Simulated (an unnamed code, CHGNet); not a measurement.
For 1T (CdI2-type) HfSe2, the machine-learned potential CHGNet-r²SCAN (trained on r²SCAN data) gives:

| Item | Result |
|---|---|
| lattice parameter a | 3.796 Å |
| c axis length | 6.488 Å |

Task: What does r²SCAN+SOC (unnamed code, PAW) give for the same quantities?

Result: 
- lattice constant a: 3.770 Å (drops by 0.7 %)
- lattice parameter c: 6.461 Å (decreases by 0.4 %)

For comparison: lattice constant a 3.748 Å (measured, temperature not stated, not corrected to a static lattice; as tabulated in Björkman (2014), arXiv:1406.2436); lattice parameter c 6.153 Å (measured, temperature not stated, zero-point anharmonic expansion removed (computed with revB86b-DF2); no thermal correction; as tabulated in Björkman (2014), arXiv:1406.2436).

Changes are worked out from the printed values.

Unless a cell is named, each level is at its own relaxed cell (CHGNet-r²SCAN 26.99, r²SCAN+SOC 26.51 Å³/atom).

Levels without +SOC leave out spin–orbit coupling, which shifts energies and cells of such heavy elements.

Caveats: for a layered or molecular solid the relaxed cell lies over 5 % above the published volume, where the minimum can be shallow (r²SCAN+SOC); the cell comes from a level without a dispersion term, which matters for the spacing of layers, chains or molecules (r²SCAN+SOC). The unnamed code's density-functional and Hartree–Fock values are scalar-relativistic unless marked +SOC, with PAW data made under PBE.
